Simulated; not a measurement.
**AlBH₂ (triplet): correlated methods under varied settings at angle Al2–B1–H3 = 180.0°**

What do other methods and options give for AlBH₂ (triplet) at this geometry, and how long do they take?

Method: the settings change from run to run; program: unnamed code, Gaussian basis.

11 further runs of the same task are left out: 6 that didn't finish, 5 set aside as unsound or not needed.

**1. The geometry**

The geometry derives from a PBE0/def2-TZVP stationary point (not a proven minimum). One angle is set to the value named; bond lengths are kept.

4 atoms, charge 0, spin multiplicity 3.

Atoms are counted from 1 here; the program's logs count them from 0.

Bond lengths: B1–Al2 1.909 Å, B1–H3 1.183 Å, Al2–H4 1.571 Å. Angles: Al2–B1–H3 180.0°, B1–Al2–H4 180.0°.

**2. BCCD(T) on UHF/def2-SVP**

Input file in.yaml:

```yaml
crystal:
  periodic: [false, false, false]
  atoms:
    - {symbol: B, position_ang: [0.000000, 0.000000, 1.051329]}
    - {symbol: Al, position_ang: [0.000000, 0.000000, -0.857484]}
    - {symbol: H, position_ang: [0.000000, 0.000000, 2.234417]}
    - {symbol: H, position_ang: [0.000000, 0.000000, -2.428262]}
basis:
  gaussian: {orbitals: def2-SVP}
magnetization: {spin_polarized: true, initial_magnetization: 2}
correlation: {method: bccd_t, electrons: valence}
scf: {omitted_lower_state_checks: [cluster_reference]}
```

Started as:

```sh
$ dft run in.yaml --threads 1 --pin off --events-out ev --progress --plain --max-ram 2393MiB
```

Standard output:

```text
Functional definition: HF
  name "HF"
  cite "Fock, Z. Phys. 61, 126 (1930) doi:10.1007/BF01340294"
  parent pbe
  exchange = exact_x
  correlation = 0
these checks for a lower state are left out or cut short: cluster_reference
406 factors; integrals over basis functions are off by at most 1.2e-3 eV
mean field evaluation 1: about -7279.3694 eV, gradient 9.4e0 eV
mean field evaluation 2: about -7279.3882 eV, gradient 9.4e0 eV
mean field evaluation 4: about -7280.4218 eV, gradient 1.1e0 eV
mean field evaluation 8: about -7280.4432 eV, gradient 1.4e-3 eV
mean field -7280.44322147 eV, -267.5513535274 hartree, gradient 3.5e-6 eV, S^2 2.014868; 0 other end points of the search recorded, 0 dependent functions left out
6 core orbitals not correlated: weight in the atoms' cores, before any rotation towards them, 1.000 or more for the frozen orbitals, at most 0.000 for the correlated occupied ones
reference -7280.44322147 eV, -267.5513535274 hartree; 5, 3 occupied and 31, 33 virtual orbitals, 406 factors
second order -3.17872572 eV of doubles, -0.00000000 eV of singles
cycle   1  -3.74587450 eV  change   -5.7e-1 eV  update   6.4e-2
cycle   2  -3.95369914 eV  change   -2.1e-1 eV  update   2.6e-2
cycle   3  -3.95779239 eV  change   -4.1e-3 eV  update   7.3e-3
cycle   4  -3.95623046 eV  change    1.6e-3 eV  update   2.3e-3
cycle   5  -3.95605402 eV  change    1.8e-4 eV  update   9.3e-4
cycle   6  -3.95611405 eV  change   -6.0e-5 eV  update   3.4e-4
cycle   7  -3.95625428 eV  change   -1.4e-4 eV  update   1.3e-4
cycle   8  -3.95630226 eV  change   -4.8e-5 eV  update   4.6e-5
cycle   9  -3.95628600 eV  change    1.6e-5 eV  update   1.7e-5
cycle  10  -3.95628423 eV  change    1.8e-6 eV  update   7.8e-6
perturbative correction -0.13552992 eV, -0.0049806327 hartree
Total energy: -7284.53503562 eV, -267.7017249240 hartree
Checks for a lower state left out: cluster_reference
```

It took 0.69 s on 1 thread of Intel Xeon Platinum 8488C, shared host.

From the report: ⟨S²⟩ of the determinant 2.015 (pure triplet: 2.00); correlation -4.0918 eV; largest double amplitude 0.08.

**3. CCSDT on ROHF/6-31G***

Input file in.yaml:

```yaml
crystal:
  periodic: [false, false, false]
  atoms:
    - {symbol: B, position_ang: [0.000000, 0.000000, 1.051329]}
    - {symbol: Al, position_ang: [0.000000, 0.000000, -0.857484]}
    - {symbol: H, position_ang: [0.000000, 0.000000, 2.234417]}
    - {symbol: H, position_ang: [0.000000, 0.000000, -2.428262]}
basis:
  gaussian: {orbitals: "6-31G*"}
magnetization: {spin_polarized: false, initial_magnetization: 2}
correlation: {method: ccsdt, electrons: outside_noble_gas}
```

Same command.

Standard output, shortened:

```text
Functional definition: HF
  name "HF"
  cite "Fock, Z. Phys. 61, 126 (1930) doi:10.1007/BF01340294"
  parent pbe
[...]
642 factors; integrals over basis functions are off by at most 1.1e-7 eV
[...]
mean field -7282.56186750 eV, -267.6292123328 hartree, gradient 4.5e-6 eV, S^2 2.000000; 4 other end points of the search recorded, 0 dependent functions left out
[...]
determinant -7282.56186750 eV, -267.6292123328 hartree, with singles and doubles -7286.20038533 eV, -267.7629253970 hartree
determinant -7279.71324338 eV, -267.5245273274 hartree, with singles and doubles -7283.18215570 eV, -267.6520075038 hartree
determinant -7279.48153538 eV, -267.5160122154 hartree, with singles and doubles -7283.07756357 eV, -267.6481638140 hartree
6 core orbitals not correlated: weight in the atoms' cores, before any rotation towards them, 1.000 or more for the frozen orbitals, at most 0.000 for the correlated occupied ones
reference -7282.56186750 eV, -267.6292123328 hartree; 5, 3 occupied and 27, 29 virtual orbitals, 642 factors
second order -2.86995879 eV of doubles, -0.04660276 eV of singles
cycle   1  -3.40828334 eV  change   -4.9e-1 eV  update   7.2e-2
[...]
cycle  16  -3.80558884 eV  change    5.0e-7 eV  update   4.4e-7
Total energy: -7286.36745634 eV, -267.7690651431 hartree
```

It took 3 s on 1 thread of Intel Xeon Platinum 8488C, shared host.

From the report: correlation -3.8056 eV; T1 0.024; largest double amplitude 0.11.

**4. CCSDT on ROHF/cc-pVDZ**

in.yaml, as its differences from that of step 3:

```diff
@@ -8,4 +8,5 @@
 basis:
-  gaussian: {orbitals: "6-31G*"}
+  gaussian: {orbitals: cc-pVDZ}
 magnetization: {spin_polarized: false, initial_magnetization: 2}
-correlation: {method: ccsdt, electrons: outside_noble_gas}
+correlation: {method: ccsdt, electrons: valence}
+scf: {lower_state_search: off}
```

Same command.

Standard output, shortened:

```text
Functional definition: HF
  name "HF"
  cite "Fock, Z. Phys. 61, 126 (1930) doi:10.1007/BF01340294"
  parent pbe
[...]
743 factors; integrals over basis functions are off by at most 1.7e-7 eV
[...]
mean field -7283.10669029 eV, -267.6492342010 hartree, gradient 1.0e-6 eV, S^2 2.000000; 0 other end points of the search recorded, 0 dependent functions left out
6 core orbitals not correlated: weight in the atoms' cores, before any rotation towards them, 1.000 or more for the frozen orbitals, at most 0.000 for the correlated occupied ones
reference -7283.10669029 eV, -267.6492342010 hartree; 5, 3 occupied and 31, 33 virtual orbitals, 743 factors
second order -3.25862954 eV of doubles, -0.04425277 eV of singles
cycle   1  -3.89062010 eV  change   -5.9e-1 eV  update   7.3e-2
[...]
cycle  16  -4.28810669 eV  change    5.2e-7 eV  update   4.5e-7
Total energy: -7287.39479697 eV, -267.8068192152 hartree
Checks for a lower state left out: stability, starts, cluster_reference, orbital_swaps, neighbouring_geometries, increment
```

Wall time 3 s (1 thread of Intel Xeon Platinum 8488C, shared host).

From the report: correlation -4.2881 eV; T1 0.022; largest double amplitude 0.10.

**5. CCSD on ROHF/cc-pVDZ**

in.yaml, as its differences from that of step 4:

```diff
@@ -10,3 +10,3 @@
 magnetization: {spin_polarized: false, initial_magnetization: 2}
-correlation: {method: ccsdt, electrons: valence}
-scf: {lower_state_search: off}
+correlation: {method: ccsd, electrons: valence, diis_vectors: 1}
+accuracy: high
```

Same command.

Standard output, shortened:

```text
Functional definition: HF
  name "HF"
  cite "Fock, Z. Phys. 61, 126 (1930) doi:10.1007/BF01340294"
  parent pbe
[...]
816 factors; integrals over basis functions are off by at most 3.3e-9 eV
[...]
mean field -7283.10669033 eV, -267.6492342025 hartree, gradient 1.8e-8 eV, S^2 2.000000; 2 other end points of the search recorded, 0 dependent functions left out
determinant -7283.10669033 eV, -267.6492342025 hartree, with singles and doubles -7287.22725887 eV, -267.8006623034 hartree
determinant -7280.24865845 eV, -267.5442034684 hartree, with singles and doubles -7284.21519921 eV, -267.6899711525 hartree
determinant -7279.92247342 eV, -267.5322163897 hartree, with singles and doubles -7284.04280017 eV, -267.6836356045 hartree
6 core orbitals not correlated: weight in the atoms' cores, before any rotation towards them, 1.000 or more for the frozen orbitals, at most 0.000 for the correlated occupied ones
reference -7283.10669033 eV, -267.6492342025 hartree; 5, 3 occupied and 31, 33 virtual orbitals, 816 factors
second order -3.25862955 eV of doubles, -0.04425277 eV of singles
cycle   1  -4.12062850 eV  change   -6.0e-5 eV  update   3.1e-4
[...]
cycle  25  -4.12066745 eV  change  -4.9e-10 eV  update  8.5e-10
Total energy: -7287.22735777 eV, -267.8006659381 hartree
```

Run time: 2 s. Hardware: 1 thread of Intel Xeon Platinum 8488C, shared host.

From the report: correlation -4.1207 eV; T1 0.021; largest double amplitude 0.08.

**6. CASSCF(2,3)/6-31G**

in.yaml, as its differences from that of step 5:

```diff
@@ -8,5 +8,7 @@
 basis:
-  gaussian: {orbitals: cc-pVDZ}
+  gaussian: {orbitals: 6-31G}
 magnetization: {spin_polarized: false, initial_magnetization: 2}
-correlation: {method: ccsd, electrons: valence, diis_vectors: 1}
-accuracy: high
+hamiltonian: {pseudopotentials: {relativity: scalar}}
+correlation: {active_space: {window: {electrons: 2, orbitals: 3}}}
+scf: {lower_state_search: off}
+output: {forces: true}
```

Same command.

Standard output, shortened:

```text
Functional definition: HF
  name "HF"
  cite "Fock, Z. Phys. 61, 126 (1930) doi:10.1007/BF01340294"
  parent pbe
[...]
328 factors; integrals over basis functions are off by at most 2.4e-4 eV
[...]
mean field -7292.88290350 eV, -268.0085034101 hartree, gradient 2.0e-6 eV, S^2 2.000000; 0 other end points of the search recorded, 0 dependent functions left out
reference -7292.88290350 eV, -268.0085034101 hartree; 11, 9 occupied and 15, 17 virtual orbitals, 328 factors
state -7292.88290350 eV, -268.0085034101 hartree
[...]
Total energy: -7292.88290350 eV, -268.0085034101 hartree
Relativity: scalar
Atom 0 at     0.000000     0.000000     1.051329 Å, force     0.000000    -0.000000     0.432760 eV/Å
Atom 1 at     0.000000     0.000000    -0.857484 Å, force    -0.000000     0.000000    -0.131627 eV/Å
Atom 2 at     0.000000     0.000000     2.234417 Å, force    -0.000000     0.000000    -0.311876 eV/Å
Atom 3 at     0.000000     0.000000    -2.428262 Å, force     0.000000    -0.000000     0.010743 eV/Å
Dipole moment:     0.000000     0.000000    -0.303289 e Å
Checks for a lower state left out: stability, starts, cluster_reference, orbital_swaps, neighbouring_geometries, increment
```

It took 0.24 s on 1 thread of Intel Xeon Platinum 8488C, shared host.

From the report: 9 determinants; active occupations 1.00, 1.00, 0.00. With so small a space the active step adds no correlation: the energy is the mean field's.

**7. CCSDT(Q)/cc-pVDZ**

Input file in.yaml:

```yaml
crystal:
  periodic: [false, false, false]
  atoms:
    - {symbol: B, position_ang: [0.000000, 0.000000, 1.051329]}
    - {symbol: Al, position_ang: [0.000000, 0.000000, -0.857484]}
    - {symbol: H, position_ang: [0.000000, 0.000000, 2.234417]}
    - {symbol: H, position_ang: [0.000000, 0.000000, -2.428262]}
basis:
  gaussian: {orbitals: cc-pVDZ}
magnetization: {spin_polarized: false, initial_magnetization: 2}
hamiltonian: {xc: {name: PBE0}}
correlation: {method: ccsdt_q, electrons: outside_noble_gas}
scf: {lower_state_search: light}
```

Same command.

Standard output, shortened:

```text
Functional definition: PBE0
  name "PBE0"
  cite "Adamo & Barone, J. Chem. Phys. 110, 6158 (1999) doi:10.1063/1.478522"
  cite "Perdew, Burke & Ernzerhof, Phys. Rev. Lett. 77, 3865 (1996) doi:10.1103/PhysRevLett.77.3865"
  parent pbe
[...]
743 factors; integrals over basis functions are off by at most 1.7e-7 eV
[...]
mean field -7297.83257451 eV, -268.1904004648 hartree, gradient 2.0e-6 eV, S^2 2.000000; 0 other end points of the search recorded, 0 dependent functions left out
6 core orbitals not correlated: weight in the atoms' cores, before any rotation towards them, 1.000 or more for the frozen orbitals, at most 0.000 for the correlated occupied ones
reference -7282.89778754 eV, -267.6415571667 hartree; 5, 3 occupied and 31, 33 virtual orbitals, 743 factors
second order -3.40946687 eV of doubles, -0.15862647 eV of singles
cycle   1  -4.08554113 eV  change   -5.2e-1 eV  update   6.7e-2
[...]
cycle  16  -4.44869175 eV  change    6.2e-7 eV  update   4.7e-7
perturbative correction -0.00891637 eV, -0.0003276704 hartree
Total energy: -7287.35539566 eV, -267.8053712435 hartree
```

Wall time 8.5 s (1 thread of Intel Xeon Platinum 8488C, shared host).

From the report: correlation -4.4576 eV; T1 0.019; largest double amplitude 0.10. The orbitals are Kohn-Sham ones, so correlation energy and T1 don't compare with those on Hartree-Fock orbitals.

**8. NEVPT2(2,6)/cc-pVDZ**

in.yaml, as its differences from that of step 7:

```diff
@@ -10,4 +10,3 @@
 magnetization: {spin_polarized: false, initial_magnetization: 2}
-hamiltonian: {xc: {name: PBE0}}
-correlation: {method: ccsdt_q, electrons: outside_noble_gas}
-scf: {lower_state_search: light}
+correlation: {method: sc_nevpt2, electrons: outside_noble_gas, active_space: {window: {electrons: 2, orbitals: 6}}}
+scf: {lower_state_search: off}
```

Same command.

Standard output, shortened:

```text
Functional definition: HF
  name "HF"
  cite "Fock, Z. Phys. 61, 126 (1930) doi:10.1007/BF01340294"
  parent pbe
[...]
401 factors; integrals over basis functions are off by at most 9.7e-4 eV
[...]
mean field -7283.10665648 eV, -267.6492329585 hartree, gradient 2.1e-6 eV, S^2 2.000000; 0 other end points of the search recorded, 0 dependent functions left out
reference -7283.10665648 eV, -267.6492329585 hartree; 11, 9 occupied and 31, 33 virtual orbitals, 401 factors
state -7283.33083809 eV, -267.6574714807 hartree
state -7283.33083809 eV, -267.6574714807 hartree; corrected -7286.51718071 eV, -267.7745674123 hartree
WARN: 2 active orbitals are nearly empty or full. The corrections depend on them more than the energy does, and are more stable in an active space without them
Total energy: -7286.51718071 eV, -267.7745674123 hartree
Checks for a lower state left out: stability, starts, cluster_reference, orbital_swaps, neighbouring_geometries, increment
```

Run time: 0.42 s. Hardware: 1 thread of Intel Xeon Platinum 8488C, shared host.

From the report: 8 determinants; active occupations 0.98, 0.98, 0.02, 0.02, 0.00, 0.00. The report marks this result as in doubt.

**9. CCSD on ROHF/STO-3G**

in.yaml, as its differences from that of step 8:

```diff
@@ -8,5 +8,5 @@
 basis:
-  gaussian: {orbitals: cc-pVDZ}
+  gaussian: {orbitals: STO-3G}
 magnetization: {spin_polarized: false, initial_magnetization: 2}
-correlation: {method: sc_nevpt2, electrons: outside_noble_gas, active_space: {window: {electrons: 2, orbitals: 6}}}
-scf: {lower_state_search: off}
+correlation: {method: ccsd, electrons: outside_noble_gas}
+scf: {omitted_lower_state_checks: [cluster_reference]}
```

Same command.

Standard output, shortened:

```text
Functional definition: HF
  name "HF"
  cite "Fock, Z. Phys. 61, 126 (1930) doi:10.1007/BF01340294"
  parent pbe
[...]
179 factors; integrals over basis functions are off by at most 1.2e-4 eV
[...]
mean field -7192.99619060 eV, -264.3377344167 hartree, gradient 1.7e-6 eV, S^2 2.000000; 0 other end points of the search recorded, 0 dependent functions left out
6 core orbitals not correlated: weight in the atoms' cores, before any rotation towards them, 0.999 or more for the frozen orbitals, at most 0.000 for the correlated occupied ones
reference -7192.99619060 eV, -264.3377344167 hartree; 5, 3 occupied and 5, 7 virtual orbitals, 179 factors
second order -1.75285269 eV of doubles, -0.08124327 eV of singles
cycle   1  -2.29384461 eV  change   -4.6e-1 eV  update   7.7e-2
[...]
cycle  11  -2.59608841 eV  change   -3.4e-6 eV  update   4.5e-6
Total energy: -7195.59227901 eV, -264.4331389061 hartree
Checks for a lower state left out: cluster_reference
```

It took 0.18 s on 1 thread of Intel Xeon Platinum 8488C, shared host.

From the report: correlation -2.5961 eV; T1 0.033; largest double amplitude 0.12.

**10. CCSDT(Q)/B on UHF/cc-pVDZ**

in.yaml, as its differences from that of step 9:

```diff
@@ -8,5 +8,5 @@
 basis:
-  gaussian: {orbitals: STO-3G}
-magnetization: {spin_polarized: false, initial_magnetization: 2}
-correlation: {method: ccsd, electrons: outside_noble_gas}
+  gaussian: {orbitals: cc-pVDZ}
+magnetization: {spin_polarized: true, initial_magnetization: 2}
+correlation: {method: ccsdt_q_b, electrons: outside_noble_gas}
 scf: {omitted_lower_state_checks: [cluster_reference]}
```

The command is unchanged.

Standard output, shortened:

```text
Functional definition: HF
  name "HF"
  cite "Fock, Z. Phys. 61, 126 (1930) doi:10.1007/BF01340294"
  parent pbe
[...]
743 factors; integrals over basis functions are off by at most 1.7e-7 eV
[...]
mean field -7283.19397366 eV, -267.6524418058 hartree, gradient 3.0e-6 eV, S^2 2.014330; 0 other end points of the search recorded, 0 dependent functions left out
6 core orbitals not correlated: weight in the atoms' cores, before any rotation towards them, 1.000 or more for the frozen orbitals, at most 0.000 for the correlated occupied ones
reference -7283.19397366 eV, -267.6524418058 hartree; 5, 3 occupied and 31, 33 virtual orbitals, 743 factors
second order -3.21068568 eV of doubles, -0.00000000 eV of singles
cycle   1  -3.79582761 eV  change   -5.9e-1 eV  update   7.3e-2
[...]
cycle  16  -4.20121359 eV  change    6.4e-7 eV  update   5.1e-7
perturbative correction -0.00787623 eV, -0.0002894463 hartree
Total energy: -7287.40306348 eV, -267.8071230038 hartree
Checks for a lower state left out: cluster_reference
```

Wall time 8 s (1 thread of Intel Xeon Platinum 8488C, shared host).

From the report: ⟨S²⟩ of the determinant 2.014 (pure triplet: 2.00); correlation -4.2091 eV; T1 0.019; largest double amplitude 0.10.

**11. All runs side by side**

Where basis and cores are those of an earlier UCCSDT(Q)/cc-pVDZ run (-7287.4034 eV), and the state is the same kind, the miss against it is given. † marks a result that the program doubts.

| level | correlated | functions | energy (eV) | from UCCSDT(Q) (meV) | time |
| --- | --- | --- | --- | --- | --- |
| BCCD(T) on UHF/def2-SVP | valence | 42 | -7284.5350 |  | 0.69 s |
| CCSDT on ROHF/6-31G* | outside noble gas | 38 | -7286.3675 |  | 3 s |
| CCSDT on ROHF/cc-pVDZ | valence | 42 | -7287.3948 | 8.6 | 3 s |
| CCSD on ROHF/cc-pVDZ | valence | 42 | -7287.2274 | 176.0 | 2 s |
| CASSCF(2,3)/6-31G (relativity set) |  | 26 | -7292.8829 |  | 0.24 s |
| CCSDT(Q)/cc-pVDZ (on PBE0 orbitals) | outside noble gas | 42 | -7287.3554 | 48.0 | 8.5 s |
| NEVPT2(2,6)/cc-pVDZ † | outside noble gas | 42 | -7286.5172 | 886.2 | 0.42 s |
| CCSD on ROHF/STO-3G | outside noble gas | 16 | -7195.5923 |  | 0.18 s |
| CCSDT(Q)/B on UHF/cc-pVDZ | outside noble gas | 42 | -7287.4031 | 0.3 | 8 s |

**12. What came out**

| quantity | value |
| --- | --- |
| runs | 9 |
| quickest | CCSD on ROHF/STO-3G, 0.18 s |
| slowest | CCSDT(Q)/cc-pVDZ (on PBE0 orbitals), 8.5 s |

In words: Total energies in different bases, with other cores or another treatment of relativity can't be set against each other. CCSDT(Q)/cc-pVDZ (on PBE0 orbitals) took 47 times as long as CCSD on ROHF/STO-3G; the jobs differ in more than the method. Among the correlated runs with a miss given, it spans +0 to +886 meV. Cores frozen from Kohn-Sham orbitals shift the total energy.
